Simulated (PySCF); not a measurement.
# U-r2SCAN/STO-3G run of CH4N (SMILES [CH2]N)

Aim: the vertical ionisation energy of CH4N at U-r2SCAN/STO-3G, from 2 runs. 

The calculation is run with PySCF 2.14.0.

4 further runs of the same task are left out: 4 set aside as unsound or not needed.

## 1. The structure to begin with

CH4N: 6 atoms, total charge 0, spin state doublet. As SMILES, `[CH2]N`. Geometry: relaxed at PBE0-D4/def2-TZVP. This is one conformer, not always the lowest.

Bond lengths: C1–N2 1.386 Å, C1–H3 1.082 Å, C1–H4 1.082 Å, N2–H5 1.008 Å, N2–H6 1.008 Å. Angles: C1–N2–H5 115.5°, C1–N2–H6 115.5°, N2–C1–H3 116.9°, N2–C1–H4 116.8°, H5–N2–H6 111.4°, H3–C1–H4 118.6°.

## 2. A single-point energy at U-r2SCAN/STO-3G

input.py reads:

```python
# [CH2]N
from pyscf import gto, dft

molecule = gto.M(
    atom='''
C     -0.319900    -0.571400    -0.195400
N      0.368400     0.544400     0.254100
H     -1.285500    -0.763000     0.252600
H      0.275200    -1.412900    -0.523600
H      1.200400     0.778600    -0.264400
H     -0.196500     1.360300     0.430400
''',
    verbose=4,
    charge=0,
    max_memory=1860,
    basis='sto-3g',
    spin=1,
)

mf = dft.UKS(molecule, xc='r2scan')
mf.grids.level = 5
mf.conv_tol = 1e-10
mf.kernel()
if not mf.converged:
    mf = mf.newton().run(mf.mo_coeff, mf.mo_occ)

e_final = mf.e_tot
print(f'total energy: {e_final:.8f} hartree')
```

Started as:

```console
OMP_NUM_THREADS=1 python input.py
```

What it wrote:

```text
PySCF version 2.14.0

[INPUT] num. atoms = 6
[INPUT] num. electrons = 17
[INPUT] charge = 0
[INPUT] spin (= nelec alpha-beta = 2S) = 1
[INPUT] symmetry False subgroup None
[INPUT] Mole.unit = angstrom
[INPUT] Symbol           X                Y                Z      unit          X                Y                Z       unit  Magmom
[INPUT]  1 C     -0.319900000000  -0.571400000000  -0.195400000000 AA   -0.604523387248  -1.079789507576  -0.369252484740 Bohr   0.0
[INPUT]  2 N      0.368400000000   0.544400000000   0.254100000000 AA    0.696175104290   1.028766902213   0.480179408252 Bohr   0.0
[INPUT]  3 H     -1.285500000000  -0.763000000000   0.252600000000 AA   -2.429242933128  -1.441861033043   0.477344819065 Bohr   0.0
[INPUT]  4 H      0.275200000000  -1.412900000000  -0.523600000000 AA    0.520052629480  -2.669994041398  -0.989460598822 Bohr   0.0
[INPUT]  5 H      1.200400000000   0.778600000000  -0.264400000000 AA    2.268427239928   1.471340760586  -0.499643587335 Bohr   0.0
[INPUT]  6 H     -0.196500000000   1.360300000000   0.430400000000 AA   -0.371331183477   2.570594447246   0.813338124013 Bohr   0.0

nuclear repulsion = 37.2941177687737
number of shells = 10
number of NR pGTOs = 42
number of NR cGTOs = 14
basis = sto-3g
ecp = {}

******** <class 'pyscf.dft.uks.UKS'> ********
method = UKS
initial guess = minao
damping factor = 0
level_shift factor = 0
DIIS = <class 'pyscf.scf.diis.CDIIS'>
diis_start_cycle = 1
diis_space = 8
diis_damp = 0
SCF conv_tol = 1e-10
SCF conv_tol_grad = None
SCF max_cycles = 50
direct_scf = True
direct_scf_tol = 1e-13
number electrons alpha = 9  beta = 8
XC library pyscf.dft.libxc version 7.0.0
    S. Lehtola, C. Steigemann, M. J.T. Oliveira, and M. A.L. Marques.,  SoftwareX 7, 1–5 (2018)
XC functionals = r2scan
    J. W. Furness, A. D. Kaplan, J. Ning, J. P. Perdew, and J. Sun.,  J. Phys. Chem. Lett. 11, 8208-8215 (2020)
    J. W. Furness, A. D. Kaplan, J. Ning, J. P. Perdew, and J. Sun.,  J. Phys. Chem. Lett. 11, 9248-9248 (2020)
    J. W. Furness, A. D. Kaplan, J. Ning, J. P. Perdew, and J. Sun.,  J. Phys. Chem. Lett. 11, 8208-8215 (2020)
    J. W. Furness, A. D. Kaplan, J. Ning, J. P. Perdew, and J. Sun.,  J. Phys. Chem. Lett. 11, 9248-9248 (2020)
radial grids:
    Treutler-Ahlrichs [JCP 102, 346 (1995); DOI:10.1063/1.469408] (M4) radial grids

becke partition: Becke, JCP 88, 2547 (1988); DOI:10.1063/1.454033
pruning grids: <function nwchem_prune>
grids dens level: 5
symmetrized grids: False
atomic radii adjust function: <function treutler_atomic_radii_adjust>
small_rho_cutoff = 0
Set gradient conv threshold to 1e-05
tot grids = 179256
init E= -94.0207474072938
[... the frontier-level lines of each cycle are left out ...]


cycle= 1 E= -93.8984094174252  delta_E= 0.122  |g|= 0.165  |ddm|=  2.1
cycle= 2 E= -93.9097594342997  delta_E= -0.0114  |g|= 0.117  |ddm|=  0.4
cycle= 3 E= -93.9183467287338  delta_E= -0.00859  |g|= 0.0231  |ddm|= 0.176
cycle= 4 E= -93.9186578196031  delta_E= -0.000311  |g|= 0.00612  |ddm|= 0.0358
cycle= 5 E= -93.9186953725111  delta_E= -3.76e-05  |g|= 0.00178  |ddm|= 0.0135
cycle= 6 E= -93.9186988433622  delta_E= -3.47e-06  |g|= 0.000243  |ddm|= 0.00445
cycle= 7 E= -93.9186989100404  delta_E= -6.67e-08  |g|= 5.56e-05  |ddm|= 0.000624
cycle= 8 E= -93.918698912706  delta_E= -2.67e-09  |g|= 7.03e-06  |ddm|= 0.000129
cycle= 9 E= -93.9186989127785  delta_E= -7.25e-11  |g|= 1.99e-06  |ddm|= 1.98e-05
Extra cycle  E= -93.9186989127808  delta_E= -2.27e-12  |g|= 1.7e-06  |ddm|= 4.89e-06
converged SCF energy = -93.9186989127808  <S^2> = 0.75250601  2S+1 = 2.0025044
total energy: -93.91869891 hartree
```

Run time: 4.8 s. Hardware: 1 thread of Arm Neoverse V2, shared host; peak memory 0.19 GiB.

## 3. The singlet cation

calc.py reads:

```python
from pyscf import gto, dft

mol = gto.M(
    atom='''
C   -0.319900  -0.571400  -0.195400
N    0.368400   0.544400   0.254100
H   -1.285500  -0.763000   0.252600
H    0.275200  -1.412900  -0.523600
H    1.200400   0.778600  -0.264400
H   -0.196500   1.360300   0.430400
''',
    charge=1,
    max_memory=1860,
    spin=0,
    basis='sto-3g',
    verbose=3,
)

ks = dft.RKS(mol)
ks.xc = 'r2scan'
ks.conv_tol = 1e-10
ks.grids.level = 5
ks.kernel()
if not ks.converged:
    ks = ks.newton().run(ks.mo_coeff, ks.mo_occ)

energy = ks.e_tot
print('Final energy', energy)
```

Started as:

```console
OMP_NUM_THREADS=1 python calc.py
```

What it wrote:

```text
converged SCF energy = -93.7231174502796
Final energy -93.72311745027963
```

It took 3.3 s on 1 thread of Arm Neoverse V2, shared host; peak memory 0.18 GiB.

## 4. Summary of results

At U-r2SCAN/STO-3G:

| quantity | value |
| --- | --- |
| doublet CH4N: total energy | -93.91870 Eh |
| doublet CH4N: dipole moment | 1.25 D |
| doublet CH4N: HOMO energy (highest over α and β) | -0.35 eV |
| doublet CH4N: LUMO energy (lowest over α and β) | 3.04 eV |
| doublet CH4N: ⟨S²⟩ | 0.753 |
| singlet cation: total energy | -93.72312 Eh |
| singlet cation: HOMO energy | -16.30 eV |
| singlet cation: LUMO energy | -9.99 eV |
| singlet cation: HOMO–LUMO gap | 6.31 eV |
| vertical ionisation energy (to the singlet cation) | 5.322 eV |

What this shows: The vertical ionisation energy comes to 5.32 eV (123 kcal/mol). In a minimal basis such a difference can be off by several eV, whatever the method.
